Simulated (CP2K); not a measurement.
# N2O (nitrous oxide) at PBE0/cc-pVTZ

Aim: the vertical ionisation energy of N2O (nitrous oxide) at PBE0/cc-pVTZ, from 2 runs. 

The results are computed with CP2K 2026.2.

3 further runs of the same task are left out: 2 that didn't finish, 1 set aside as unsound or not needed.

**Measured values to compare with.**

NIST CCCBDB quotes, for the gas: dipole moment 0.17 D.

The runs below are set against these values where they give the same quantity.

**1. Starting point**

N2O: 3 atoms, total charge 0, spin state singlet. As SMILES, `N#[N+][O-]`. Geometry: relaxed at PBE0-D4/def2-TZVP.

Bond lengths: N1–N2 1.118 Å, N2–O3 1.174 Å. Angles: N1–N2–O3 180.0°.

**2. A single-point energy at PBE0/cc-pVTZ**

Contents of calc.inp:

```
&GLOBAL
 PROJECT_NAME calc
 RUN_TYPE ENERGY
 PRINT_LEVEL MEDIUM
&END GLOBAL

&FORCE_EVAL
 METHOD QUICKSTEP
 &DFT
  BASIS_SET_FILE_NAME ./cc_pvtz.basis
  POTENTIAL_FILE_NAME POTENTIAL
  &QS
   METHOD GAPW
   EPS_DEFAULT 1.0E-10
  &END QS
  &MGRID
   CUTOFF 280
   REL_CUTOFF 50
   NGRIDS 4
  &END MGRID
  &POISSON
   PERIODIC NONE
   POISSON_SOLVER MULTIPOLE
  &END POISSON
  &SCF
   SCF_GUESS ATOMIC
   EPS_SCF 1.0E-07
   MAX_SCF 150
   ADDED_MOS 3
   &DIAGONALIZATION
    ALGORITHM STANDARD
   &END DIAGONALIZATION
   &MIXING
    METHOD DIRECT_P_MIXING
    ALPHA 0.4
   &END MIXING
  &END SCF
  &XC
   &XC_FUNCTIONAL
    &HYB_GGA_XC_PBEH
    &END HYB_GGA_XC_PBEH
   &END XC_FUNCTIONAL
   &HF
    FRACTION 0.25
    &SCREENING
     EPS_SCHWARZ 1.0E-10
    &END SCREENING
    &MEMORY
     MAX_MEMORY 1050
    &END MEMORY
   &END HF
  &END XC
  &PRINT
   &MOMENTS
    PERIODIC F
    REFERENCE COM
    MAX_MOMENT 1
   &END MOMENTS
   &MO ON
    ENERGIES T
    OCCUPATION_NUMBERS T
    NDIGITS 6
    &EACH
     QS_SCF 0
    &END EACH
    ADD_LAST NUMERIC
   &END MO
   &LOWDIN ON
   &END LOWDIN
   &HIRSHFELD OFF
   &END HIRSHFELD
   &MO_MOLDEN ON
    NDIGITS 8
   &END MO_MOLDEN
  &END PRINT
 &END DFT
 &SUBSYS
  &CELL
   ABC 8 9 7.3
   PERIODIC NONE
  &END CELL
  &COORD
   N     -0.511700     1.001300    -0.167900
   N     -0.008400     0.016500    -0.002800
   O      0.520100    -1.017800     0.170700
  &END COORD
  &TOPOLOGY
   &CENTER_COORDINATES
   &END CENTER_COORDINATES
  &END TOPOLOGY
  &KIND N
   BASIS_SET cc-pVTZ
   POTENTIAL ALL
   LEBEDEV_GRID 194
   RADIAL_GRID 100
  &END KIND
  &KIND O
   BASIS_SET cc-pVTZ
   POTENTIAL ALL
   LEBEDEV_GRID 194
   RADIAL_GRID 100
  &END KIND
 &END SUBSYS
&END FORCE_EVAL
```

Command:

```console
$ OMP_NUM_THREADS=1 cp2k.psmp -i calc.inp -o calc.out
```

Log:

```text
CP2K| version string:                                       CP2K version 2026.2
[...]
 GLOBAL| Method name                                                        CP2K
[...]
 GLOBAL| Run type                                                         ENERGY
[...]
 DFT| Spin restricted Kohn-Sham (RKS) calculation                            RKS
 DFT| Multiplicity                                                             1
[...]
 DFT| Charge                                                                   0
[...]
 FUNCTIONAL| HYB_GGA_XC_PBEH:
[...]
 QS| Method:                                                                GAPW
[...]
 QS| Density cutoff [a.u.]:                                                140.0
[...]
 QS| Relative density cutoff [a.u.]:                                        25.0
[...]
                             - Atoms:                                          3
[...]
                             - Spherical basis functions:                     90
[...]
 Number of electrons:                                                         22
[...]
     1 P_Mix/Diag. 0.40E+00    8.5     0.77978855      -185.2770614391 -1.85E+02
[...]
    18 DIIS/Diag.  0.57E-07    0.6     0.00000004      -184.5369322905 -1.14E-13
  *** SCF run converged in    18 steps ***
[...]
  Overlap energy of the core charge distribution:               0.00000565558986
  Self energy of the core charge distribution:               -168.50927371423774
  Core Hamiltonian energy:                                    -21.29200057859466
  Hartree energy:                                              33.95750510589646
  Exchange-correlation energy:                                 -6.39304638969333
  Hartree-Fock Exchange energy:                                -5.32448046478656
[...]
                     Mulliken Population Analysis
 #  Atom  Element  Kind  Atomic population                           Net charge
       1     N        1          7.147302                             -0.147302
       2     N        1          6.657962                              0.342038
       3     O        2          8.194736                             -0.194736
 # Total charge                             22.000000                 -0.000000
[...]
  Dipole moment [Debye]
    X=  0.2067604E-02 Y= -0.3453539E-02 Z=  0.6678500E-03  Total=      0.0040802
 ENERGY| Total FORCE_EVAL ( QS ) energy [hartree]           -184.536932290494178
[...]
```

Wall time 19 s (1 thread of Arm Neoverse V2, shared host); peak memory 0.43 GiB.

**3. The doublet cation, same level**

Contents of gas.inp:

```
&FORCE_EVAL
    METHOD QS
    &DFT
        BASIS_SET_FILE_NAME ./cc_pvtz.basis
        POTENTIAL_FILE_NAME POTENTIAL
        CHARGE 1
        MULTIPLICITY 2
        SPIN_POLARIZED T
        &QS
            METHOD GAPW
            EPS_DEFAULT 1.0E-10
        &END QS
        ! plane-wave cutoff in Ry
        &MGRID
            CUTOFF 280
            REL_CUTOFF 50
            NGRIDS 4
        &END MGRID
        &POISSON
            PERIODIC NONE
            POISSON_SOLVER MULTIPOLE
        &END POISSON
        ! self-consistent field
        &SCF
            SCF_GUESS ATOMIC
            EPS_SCF 1.0E-06
            MAX_SCF 40
            &OT
                MINIMIZER CG
                PRECONDITIONER FULL_SINGLE_INVERSE
                LINESEARCH 3PNT
            &END OT
            &OUTER_SCF
                EPS_SCF 1.0E-06
                MAX_SCF 10
            &END OUTER_SCF
        &END SCF
        &XC
            &XC_FUNCTIONAL
                &HYB_GGA_XC_PBEH
                &END HYB_GGA_XC_PBEH
            &END XC_FUNCTIONAL
            &HF
                FRACTION 0.25
                &SCREENING
                    EPS_SCHWARZ 1.0E-10
                &END SCREENING
                &MEMORY
                    MAX_MEMORY 1050
                &END MEMORY
            &END HF
        &END XC
        &PRINT
            &MOMENTS
                PERIODIC F
                REFERENCE COM
                MAX_MOMENT 1
            &END MOMENTS
            &MO_CUBES
                NLUMO 5
                NHOMO -1
                WRITE_CUBE F
            &END MO_CUBES
            &LOWDIN ON
            &END LOWDIN
            &HIRSHFELD OFF
            &END HIRSHFELD
            &MO_MOLDEN ON
                NDIGITS 8
                NLUMO 5
            &END MO_MOLDEN
        &END PRINT
    &END DFT
    &SUBSYS
        &CELL
            ABC 8 9 7.3
            PERIODIC NONE
        &END CELL
        &COORD
            N      3.484100     5.509550     3.480700
            N      3.987400     4.524750     3.645800
            O      4.515900     3.490450     3.819300
        &END COORD
        &KIND N
            BASIS_SET cc-pVTZ
            POTENTIAL ALL
            LEBEDEV_GRID 194
            RADIAL_GRID 100
        &END KIND
        &KIND O
            BASIS_SET cc-pVTZ
            POTENTIAL ALL
            LEBEDEV_GRID 194
            RADIAL_GRID 100
        &END KIND
    &END SUBSYS
&END FORCE_EVAL

&GLOBAL
    PROJECT_NAME gas
    RUN_TYPE ENERGY
    PRINT_LEVEL MEDIUM
&END GLOBAL
```

Command:

```console
$ OMP_NUM_THREADS=1 cp2k.psmp -i gas.inp > gas.out 2>&1
```

Log:

```text
CP2K| version string:                                       CP2K version 2026.2
[...]
 GLOBAL| Method name                                                        CP2K
[...]
 GLOBAL| Run type                                                         ENERGY
[...]
 DFT| Spin unrestricted (spin-polarized) Kohn-Sham calculation               UKS
 DFT| Multiplicity                                                             2
[...]
 DFT| Charge                                                                   1
[...]
 FUNCTIONAL| HYB_GGA_XC_PBEH:
[...]
 QS| Method:                                                                GAPW
[...]
 QS| Density cutoff [a.u.]:                                                140.0
[...]
 QS| Relative density cutoff [a.u.]:                                        25.0
[...]
                             - Atoms:                                          3
[...]
                             - Spherical basis functions:                     90
[...]
 Number of electrons:                                                         11
[...]
     1 OT CG       0.64E-01    9.0     0.35623952      -156.9164020667 -1.57E+02
[...]
    21 OT CG       0.87E-02    1.0     0.00000097      -184.0664922619 -2.94E-11
  *** SCF run converged in    21 steps ***
[...]
  Overlap energy of the core charge distribution:               0.00000565558986
  Self energy of the core charge distribution:               -168.50927371423774
  Core Hamiltonian energy:                                    -21.84640248788919
  Hartree energy:                                              34.63386688036901
  Exchange-correlation energy:                                 -6.12422164033898
  Hartree-Fock Exchange energy:                                -5.24093840393468
[...]
                     Mulliken Population Analysis
 #  Atom  Element  Kind  Atomic population (alpha,beta) Net charge  Spin moment
       1     N        1         3.588448     3.153380     0.258172     0.435068
       2     N        1         3.169261     3.313457     0.517282    -0.144196
       3     O        2         4.242291     3.533163     0.224546     0.709128
 # Total charge and spin       11.000000    10.000000     1.000000     1.000000
[...]
  Dipole moment [Debye]
    X= -0.4143695E-01 Y=  0.8482286E-01 Z= -0.1332677E-01  Total=      0.0953391
[...]
 HOMO - LUMO gap [eV] :    3.679300
 ENERGY| Total FORCE_EVAL ( QS ) energy [hartree]           -184.066492261913311
[...]
```

It took 12 min on 1 thread of Arm Neoverse V2, shared host; peak memory 0.5 GiB.

**4. Outcome**

Level: PBE0/cc-pVTZ.

| quantity | value |
| --- | --- |
| singlet N2O: total energy | -184.53693 Eh |
| singlet N2O: dipole moment | 0.00 D |
| singlet N2O: HOMO energy | -9.73 eV |
| singlet N2O: LUMO energy | -0.05 eV |
| singlet N2O: HOMO–LUMO gap | 9.68 eV |
| doublet cation: total energy | -184.06649 Eh |
| doublet cation: HOMO energy (highest over α and β) | -19.52 eV |
| doublet cation: LUMO energy (lowest over α and β) | -15.84 eV |
| doublet cation: ⟨S²⟩ | 0.774 |
| vertical ionisation energy (to the doublet cation) | 12.801 eV |

In words: Removing an electron at fixed nuclei costs 12.80 eV (1235 kJ/mol). The negative HOMO energy of the first species, 9.73 eV, lies 3.07 eV below that difference. At PBE0/cc-pVTZ: The measured dipole moment is 0.17 D (NIST CCCBDB); the computed value is 0.17 D (98 %) too low.
